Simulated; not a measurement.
GeS in space group Pnma (No. 62; Ge on 4c, S on 4c) is relaxed with the unnamed program at the LDA level (PAW). What lattice parameters of the conventional cell result?

a = 10.193 Å, b = 3.642 Å, c = 4.090 Å.

Give the free coordinates with the occupied sites.

In one choice of origin and axes:

```csv
atom,site,symmetry,x,y,z
Ge,4c,.m.,0.1187,0.2500,0.1188
S,4c,.m.,0.3529,0.2500,0.0066
```

Is it a metal or does it have a gap at this level?

A gap of 0.70 eV, indirect.

Measured, for comparison: gap (eV) 1.65 [room temperature; as given in M. J. van Setten, M. Giantomassi, X. Gonze et al., Physical review. B. (2017), arXiv:1709.07349] against 0.70. The calculation is for a static lattice.

Symmetry was held in the LDA relaxation. A crystal of weakly bound layers computed without a dispersion correction: the cell and the soft elastic constants depend strongly on that. Spin–orbit coupling is left out wherever it is not named.

Potentials: the later of the program's two PAW sets.
